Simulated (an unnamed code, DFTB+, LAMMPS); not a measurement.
**How well does each level of theory give the cohesive energy of bcc Nb?**

Reference value: 7.6 eV/atom (measured, static lattice: zero-point vibration energy added, sources range from 7.47 to 7.60; as tabulated in Mejia-Rodriguez and Trickey (2018), arXiv:1807.09216).

```json
[
 {"level (code)": "MEAM library.meam-Nb (LAMMPS)", "value (eV/atom)": "7.47", "cell (Å³/atom)": "17.98"},
 {"level (code)": "GFN1-xTB (DFTB+)", "value (eV/atom)": "9.64", "cell (Å³/atom)": "19.11"},
 {"level (code)": "LDA (unnamed code)", "value (eV/atom)": "8.51", "cell (Å³/atom)": "17.12"},
 {"level (code)": "PBE (unnamed code)", "value (eV/atom)": "(withheld)", "cell (Å³/atom)": "18.13"},
 {"level (code)": "HSE06 (unnamed code)", "value (eV/atom)": "6.16", "cell (Å³/atom)": "17.90"}
]
```

Fill in the missing entries.


- PBE (unnamed code), value (eV/atom): 7.00

Errors against the reference: MEAM library.meam-Nb -0.13 eV/atom, GFN1-xTB +2.04 eV/atom, LDA +0.91 eV/atom, PBE -0.60 eV/atom, HSE06 -1.44 eV/atom.

Leaving aside MEAM library.meam-Nb, GFN1-xTB, which can be fitted to such values or carry a doubt: Closest of these to the reference: PBE (-0.60 eV/atom). Farthest off: HSE06 (-1.44 eV/atom). LDA, PBE and HSE06 all miss the reference by more than 0.3 eV/atom.

GFN1-xTB: the free atoms are run in the same model without spin. GFN1-xTB: the method was fitted mainly to molecules. LDA, PBE, HSE06: the free atom has five unpaired electrons, as in niobium's known ground state; under LDA and PBE two degenerate d levels share one electron. Each level is taken at its own relaxed cell. Cutoffs and k meshes differ between the levels. The unnamed code's density-functional and Hartree–Fock values are scalar-relativistic unless marked +SOC, with PAW data made under PBE.

Empirical potentials (MEAM library.meam-Nb) are fitted to chosen data, which need not cover the solid at hand: agreement can be built in, and what lay outside the fit can be far off.

Differences are worked out from the printed values.
